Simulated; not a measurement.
# AlH3Cl (doublet): correlated methods under varied settings at distance Al1–H4 along a hydrogen transfer = 1.475 Å

Aim: run AlH3Cl (doublet) at one geometry under a spread of methods and options, and see what each costs and gives.

Program: an electronic-structure code, Gaussian basis. Level of theory: the settings change from run to run. These are calculated values, not measurements.

13 further runs of the same task are left out: 9 for a known fault of the program, 4 that didn't finish.

**1. The system**

The geometry derives from fragments relaxed apart (PBE0/def2-TZVP) and kept rigid, so it is no stationary point. A hydrogen atom is moved between rigid fragments.

5 atoms, charge 0, spin multiplicity 2.

Atoms are counted from 1 here; the program's logs count them from 0.

Bond lengths: Al1–H2 1.586 Å, Al1–H3 1.586 Å, Al1–H4 1.475 Å. Angles: H2–Al1–H3 120.0°, H2–Al1–H4 120.0°, H3–Al1–H4 120.0°.

**2. CCSD(T)/def2-mTZVP**

The input, in.yaml:

```yaml
crystal:
  periodic: [false, false, false]
  atoms:
    - {symbol: Al, position_ang: [-1.809442, 0.000000, 0.000000]}
    - {symbol: H, position_ang: [-2.602366, 1.373384, 0.000000]}
    - {symbol: H, position_ang: [-2.602366, -1.373384, 0.000000]}
    - {symbol: H, position_ang: [-0.334442, 0.000000, 0.000000]}
    - {symbol: Cl, position_ang: [1.534558, 0.000000, 0.000000]}
basis:
  gaussian: {orbitals: def2-mTZVP}
magnetization: {spin_polarized: true, initial_magnetization: 1}
hamiltonian: {xc: {name: r2SCAN}}
correlation: {method: ccsd_t, electrons: valence, diis_vectors: 12}
```

Started as:

```
$ dft run in.yaml --threads 1 --pin off --events-out ev --progress --plain --max-ram 2393MiB
```

Log, cut to the lines that bear on the results:

```text
Functional definition: r2SCAN
  name "r2SCAN"
  cite "Furness, Kaplan, Ning, Perdew & Sun, J. Phys. Chem. Lett. 11, 8208 (2020) doi:10.1021/acs.jpclett.0c02405"
  cite "Furness, Kaplan, Ning, Perdew & Sun, J. Phys. Chem. Lett. 11, 9248 (2020) doi:10.1021/acs.jpclett.0c03077"
  parent r2scan
[...]
488 factors; integrals over basis functions are off by at most 6.7e-4 eV
[...]
mean field -19164.67490931 eV, -704.2888126341 hartree, gradient 3.7e-6 eV, S^2 0.753520; 0 other end points of the search recorded, 0 dependent functions left out
10 core orbitals not correlated: weight in the atoms' cores, before any rotation towards them, 1.000 or more for the frozen orbitals, at most 0.000 for the correlated occupied ones
reference -19131.61353698 eV, -703.0738296107 hartree; 7, 6 occupied and 36, 37 virtual orbitals, 488 factors
second order -5.18315358 eV of doubles, -0.23048326 eV of singles
cycle   1  -5.88971248 eV  change   -4.8e-1 eV  update   5.5e-2
[...]
cycle  10  -6.11193782 eV  change    3.4e-6 eV  update   9.4e-6
perturbative correction -0.10713248 eV, -0.0039370462 hartree
Total energy: -19137.83260728 eV, -703.3023762288 hartree
```

Wall time 4.6 s (1 thread of Arm Neoverse V1, shared host).

From the report: ⟨S²⟩ of the determinant 0.754 (pure doublet: 0.75); correlation -6.2191 eV; T1 0.022; largest double amplitude 0.04. The orbitals are Kohn-Sham ones, so correlation energy and T1 don't compare with those on Hartree-Fock orbitals.

**3. NEVPT4(SD)(9,7)/6-31G**

in.yaml, as its differences from that of step 2:

```diff
@@ -9,5 +9,5 @@
 basis:
-  gaussian: {orbitals: def2-mTZVP}
-magnetization: {spin_polarized: true, initial_magnetization: 1}
-hamiltonian: {xc: {name: r2SCAN}}
-correlation: {method: ccsd_t, electrons: valence, diis_vectors: 12}
+  gaussian: {orbitals: 6-31G}
+magnetization: {spin_polarized: false, initial_magnetization: 1}
+correlation: {method: fic_nevpt4_sd, electrons: outside_noble_gas, active_space: {window: {electrons: 9, orbitals: 7}}}
+accuracy: high
```

Same command.

Log, cut to the lines that bear on the results:

```text
Functional definition: HF
  name "HF"
  cite "Fock, Z. Phys. 61, 126 (1930) doi:10.1007/BF01340294"
  parent pbe
[...]
684 factors; integrals over basis functions are off by at most 3.4e-9 eV
[...]
mean field -19130.00369652 eV, -703.0146690647 hartree, gradient 2.0e-8 eV, S^2 0.750000; 7 other end points of the search recorded, 0 dependent functions left out
reference -19130.00369652 eV, -703.0146690647 hartree; 17, 16 occupied and 15, 16 virtual orbitals, 684 factors
state -19130.84125029 eV, -703.0454485984 hartree
state -19130.84125029 eV, -703.0454485984 hartree; corrected -19132.62497880 eV, -703.1109994119 hartree
WARN: 1 active orbitals are nearly empty or full. The corrections depend on them more than the energy does, and are more stable in an active space without them
Total energy: -19132.62497880 eV, -703.1109994119 hartree
```

Run time: 3.5 s. Hardware: 1 thread of Arm Neoverse V1, shared host.

From the report: 365 determinants; active occupations 2.00, 2.00, 1.98, 1.97, 1.00, 0.03, 0.02. The report marks this result as in doubt.

**4. CCSD(T) on UHF/cc-pVDZ**

The input, in.yaml:

```yaml
crystal:
  periodic: [false, false, false]
  atoms:
    - {symbol: Al, position_ang: [-1.809442, 0.000000, 0.000000]}
    - {symbol: H, position_ang: [-2.602366, 1.373384, 0.000000]}
    - {symbol: H, position_ang: [-2.602366, -1.373384, 0.000000]}
    - {symbol: H, position_ang: [-0.334442, 0.000000, 0.000000]}
    - {symbol: Cl, position_ang: [1.534558, 0.000000, 0.000000]}
basis:
  gaussian: {orbitals: cc-pVDZ, point_charges: [{charge: -1.00, position_ang: [4.866, 0.773, 0.426]}]}
magnetization: {spin_polarized: true, initial_magnetization: 1}
hamiltonian: {pseudopotentials: {relativity: none}}
correlation: {method: ccsd_t, electrons: outside_noble_gas}
```

Launched as before.

Log, cut to the lines that bear on the results:

```text
Functional definition: HF
  name "HF"
  cite "Fock, Z. Phys. 61, 126 (1930) doi:10.1007/BF01340294"
  parent pbe
[...]
504 factors; integrals over basis functions are off by at most 1.6e-3 eV
[...]
mean field -19132.03473916 eV, -703.0893085053 hartree, gradient 2.5e-6 eV, S^2 0.761568; 8 other end points of the search recorded, 0 dependent functions left out
determinant -19132.03473916 eV, -703.0893085053 hartree, with singles and doubles -19138.47324009 eV, -703.3259190503 hartree
determinant -19130.86665278 eV, -703.0463821225 hartree, with singles and doubles -19137.28093735 eV, -703.2821027329 hartree
determinant -19130.84222491 eV, -703.0454844148 hartree, with singles and doubles -19137.25684973 eV, -703.2812175288 hartree
10 core orbitals not correlated: weight in the atoms' cores, before any rotation towards them, 1.000 or more for the frozen orbitals, at most 0.000 for the correlated occupied ones
reference -19132.03473916 eV, -703.0893085053 hartree; 7, 6 occupied and 34, 35 virtual orbitals, 504 factors
second order -5.35050704 eV of doubles, -0.00000000 eV of singles
cycle   1  -6.43851189 eV  change   -1.1e-5 eV  update   7.7e-4
[...]
cycle   9  -6.43883181 eV  change    1.5e-6 eV  update   4.9e-6
perturbative correction -0.08946647 eV, -0.0032878323 hartree
Total energy: -19138.56303745 eV, -703.3292190422 hartree
```

Run time: 3.6 s. Hardware: 1 thread of Arm Neoverse V1, shared host.

From the report: ⟨S²⟩ of the determinant 0.762 (pure doublet: 0.75); correlation -6.5283 eV; T1 0.013; largest double amplitude 0.04.

**5. FCI/STO-3G**

The input, in.yaml:

```yaml
crystal:
  periodic: [false, false, false]
  atoms:
    - {symbol: Al, position_ang: [-1.809442, 0.000000, 0.000000]}
    - {symbol: H, position_ang: [-2.602366, 1.373384, 0.000000]}
    - {symbol: H, position_ang: [-2.602366, -1.373384, 0.000000]}
    - {symbol: H, position_ang: [-0.334442, 0.000000, 0.000000]}
    - {symbol: Cl, position_ang: [1.534558, 0.000000, 0.000000]}
basis:
  gaussian: {orbitals: STO-3G}
magnetization: {spin_polarized: false, initial_magnetization: 1}
correlation: {method: fci, electrons: valence}
accuracy: high
output: {forces: true}
```

Same command.

Log, cut to the lines that bear on the results:

```text
Functional definition: HF
  name "HF"
  cite "Fock, Z. Phys. 61, 126 (1930) doi:10.1007/BF01340294"
  parent pbe
[...]
337 factors; integrals over basis functions are off by at most 2.6e-8 eV
[...]
mean field -18918.82461653 eV, -695.2539810175 hartree, gradient 9.9e-9 eV, S^2 0.750000; 7 other end points of the search recorded, 0 dependent functions left out
[...]
10 core orbitals not correlated: weight in the atoms' cores, before any rotation towards them, 0.999 or more for the frozen orbitals, at most 0.000 for the correlated occupied ones
reference -18918.82461653 eV, -695.2539810175 hartree; 7, 6 occupied and 4, 5 virtual orbitals, 337 factors
state -18920.29595039 eV, -695.3080515398 hartree
[...]
Total energy: -18920.29595039 eV, -695.3080515398 hartree
Atom 0 at    -1.809442     0.000000     0.000000 Å, force    -3.318708    -0.000000    -0.000000 eV/Å
Atom 1 at    -2.602366     1.373384     0.000000 Å, force     0.909577    -1.389097    -0.000000 eV/Å
Atom 2 at    -2.602366    -1.373384     0.000000 Å, force     0.909577     1.389097     0.000000 eV/Å
Atom 3 at    -0.334442     0.000000     0.000000 Å, force     0.945607    -0.000000    -0.000000 eV/Å
Atom 4 at     1.534558     0.000000     0.000000 Å, force     0.553946     0.000000     0.000000 eV/Å
Dipole moment:    -0.340740     0.000000    -0.000000 e Å
```

It took 1.3 s on 1 thread of Arm Neoverse V1, shared host.

From the report: 38,280 determinants, symmetry A1.

**6. MP2 on UHF/cc-pVDZ**

in.yaml, as its differences from that of step 5:

```diff
@@ -9,6 +9,4 @@
 basis:
-  gaussian: {orbitals: STO-3G}
-magnetization: {spin_polarized: false, initial_magnetization: 1}
-correlation: {method: fci, electrons: valence}
-accuracy: high
-output: {forces: true}
+  gaussian: {orbitals: cc-pVDZ}
+magnetization: {spin_polarized: true, initial_magnetization: 1}
+correlation: {method: mp2, electrons: outside_noble_gas}
```

The command is unchanged.

Log:

```text
Functional definition: HF
  name "HF"
  cite "Fock, Z. Phys. 61, 126 (1930) doi:10.1007/BF01340294"
  parent pbe
  exchange = exact_x
  correlation = 0
504 factors; integrals over basis functions are off by at most 2.1e-3 eV
mean field evaluation 1: about -19130.0698 eV, gradient 1.1e1 eV
mean field evaluation 2: about -19130.0712 eV, gradient 1.1e1 eV
mean field evaluation 4: about -19131.8263 eV, gradient 2.3e0 eV
mean field evaluation 8: about -19132.0297 eV, gradient 1.3e-1 eV
mean field evaluation 16: about -19131.2520 eV, gradient 5.0e0 eV
mean field evaluation 32: about -19132.0172 eV, gradient 3.5e-1 eV
mean field -19132.03011838 eV, -703.0891386946 hartree, gradient 2.8e-6 eV, S^2 0.762386; 5 other end points of the search recorded, 0 dependent functions left out
10 core orbitals not correlated: weight in the atoms' cores, before any rotation towards them, 1.000 or more for the frozen orbitals, at most 0.000 for the correlated occupied ones
reference -19132.03011838 eV, -703.0891386946 hartree; 7, 6 occupied and 34, 35 virtual orbitals, 504 factors
second order -5.40067966 eV of doubles, -0.00000000 eV of singles
Total energy: -19137.43079804 eV, -703.2876100115 hartree
```

It took 0.93 s on 1 thread of Arm Neoverse V1, shared host.

From the report: ⟨S²⟩ of the determinant 0.762 (pure doublet: 0.75).

**7. NEVPT2(5,4)/cc-pVDZ**

in.yaml, as its differences from that of step 6:

```diff
@@ -9,4 +9,5 @@
 basis:
-  gaussian: {orbitals: cc-pVDZ}
-magnetization: {spin_polarized: true, initial_magnetization: 1}
-correlation: {method: mp2, electrons: outside_noble_gas}
+  gaussian: {orbitals: cc-pVDZ, point_charges: [{charge: 1.00, position_ang: [4.148, -0.351, -0.088]}]}
+magnetization: {spin_polarized: false, initial_magnetization: 1}
+correlation: {method: sc_nevpt2, electrons: outside_noble_gas, active_space: {window: {electrons: 5, orbitals: 4}, states: [{multiplicity: 2, weights: [1, 1, 1]}], root: 0}}
+scf: {lower_state_search: full}
```

Launched as before.

Log, cut to the lines that bear on the results:

```text
Functional definition: HF
  name "HF"
  cite "Fock, Z. Phys. 61, 126 (1930) doi:10.1007/BF01340294"
  parent pbe
[...]
951 factors; integrals over basis functions are off by at most 2.4e-7 eV
[...]
mean field -19132.43454690 eV, -703.1040011688 hartree, gradient 7.6e-7 eV, S^2 0.750000; 11 other end points of the search recorded, 0 dependent functions left out
reference -19132.43454690 eV, -703.1040011688 hartree; 17, 16 occupied and 34, 35 virtual orbitals, 951 factors
state -19132.51246823 eV, -703.1068647249 hartree
state -19131.35353999 eV, -703.0642748975 hartree
state -19131.26714740 eV, -703.0611000285 hartree
state -19132.51246823 eV, -703.1068647249 hartree; corrected -19138.01953656 eV, -703.3092457532 hartree
state -19131.35353999 eV, -703.0642748975 hartree; corrected -19136.56674794 eV, -703.2558567560 hartree
state -19131.26714740 eV, -703.0611000285 hartree; corrected -19136.57096154 eV, -703.2560116029 hartree
Total energy: -19138.01953656 eV, -703.3092457532 hartree
```

Wall time 19 s (1 thread of Arm Neoverse V1, shared host).

From the report: 24 determinants; active occupations (of the averaged states) 1.67, 1.67, 1.66, 0.01.

**8. CCSDT(Q)/STO-3G**

The input, in.yaml:

```yaml
crystal:
  periodic: [false, false, false]
  atoms:
    - {symbol: Al, position_ang: [-1.809442, 0.000000, 0.000000]}
    - {symbol: H, position_ang: [-2.602366, 1.373384, 0.000000]}
    - {symbol: H, position_ang: [-2.602366, -1.373384, 0.000000]}
    - {symbol: H, position_ang: [-0.334442, 0.000000, 0.000000]}
    - {symbol: Cl, position_ang: [1.534558, 0.000000, 0.000000]}
basis:
  gaussian: {orbitals: STO-3G}
magnetization: {spin_polarized: true, initial_magnetization: 1}
hamiltonian: {xc: {name: r2SCAN}}
correlation: {method: ccsdt_q, electrons: outside_noble_gas}
accuracy: high
scf: {lower_state_search: light}
```

Same command.

Log, cut to the lines that bear on the results:

```text
Functional definition: r2SCAN
  name "r2SCAN"
  cite "Furness, Kaplan, Ning, Perdew & Sun, J. Phys. Chem. Lett. 11, 8208 (2020) doi:10.1021/acs.jpclett.0c02405"
  cite "Furness, Kaplan, Ning, Perdew & Sun, J. Phys. Chem. Lett. 11, 9248 (2020) doi:10.1021/acs.jpclett.0c03077"
  parent r2scan
[...]
337 factors; integrals over basis functions are off by at most 2.6e-8 eV
[...]
mean field -18949.03317979 eV, -696.3641252412 hartree, gradient 4.7e-9 eV, S^2 0.750396; 2 other end points of the search recorded, 0 dependent functions left out
10 core orbitals not correlated: weight in the atoms' cores, before any rotation towards them, 0.999 or more for the frozen orbitals, at most 0.000 for the correlated occupied ones
reference -18918.48973979 eV, -695.2416745243 hartree; 7, 6 occupied and 4, 5 virtual orbitals, 337 factors
second order -1.02618796 eV of doubles, -0.15522964 eV of singles
cycle   1  -1.52451063 eV  change   -3.4e-1 eV  update   6.1e-2
[...]
cycle  24  -1.74119255 eV  change   -1.0e-9 eV  update  9.1e-10
perturbative correction -0.00017292 eV, -0.0000063547 hartree
Total energy: -18920.23110526 eV, -695.3056685250 hartree
```

Run time: 11 s. Hardware: 1 thread of Arm Neoverse V1, shared host.

From the report: ⟨S²⟩ of the determinant 0.750 (pure doublet: 0.75); correlation -1.7414 eV; T1 0.033; largest double amplitude 0.08. The orbitals are Kohn-Sham ones, so correlation energy and T1 don't compare with those on Hartree-Fock orbitals.

**9. The runs in one table**

Where basis and cores are those of an earlier UCCSDT(Q)/cc-pVDZ run (-19138.6245 eV), and the state is the same kind, the miss against it is given. † marks a result that the program doubts.

| level | correlated | functions | energy (eV) | from UCCSDT(Q) (meV) | time |
| --- | --- | --- | --- | --- | --- |
| CCSD(T)/def2-mTZVP (on r2SCAN orbitals) | valence | 53 | -19137.8326 |  | 4.6 s |
| NEVPT4(SD)(9,7)/6-31G † | outside noble gas | 32 | -19132.6250 |  | 3.5 s |
| CCSD(T) on UHF/cc-pVDZ (beside a point charge) | outside noble gas | 51 | -19138.5630 |  | 3.6 s |
| FCI/STO-3G | valence | 21 | -18920.2960 |  | 1.3 s |
| MP2 on UHF/cc-pVDZ | outside noble gas | 51 | -19137.4308 | 1193.7 | 0.93 s |
| NEVPT2(5,4)/cc-pVDZ (lowest root of an average, beside a point charge) | outside noble gas | 51 | -19138.0195 |  | 19 s |
| CCSDT(Q)/STO-3G (on r2SCAN orbitals) | outside noble gas | 21 | -18920.2311 |  | 11 s |

**10. What came out**

```
quantity                                                                         value
    runs                                                                             7
quickest                                                    MP2 on UHF/cc-pVDZ, 0.93 s
 slowest  NEVPT2(5,4)/cc-pVDZ (lowest root of an average, beside a point charge), 19 s
```

**Reading.** Total energies in different bases, with other cores or another treatment of relativity can't be set against each other. NEVPT2(5,4)/cc-pVDZ (lowest root of an average, beside a point charge) took 20 times as long as MP2 on UHF/cc-pVDZ; the jobs differ in more than the method.
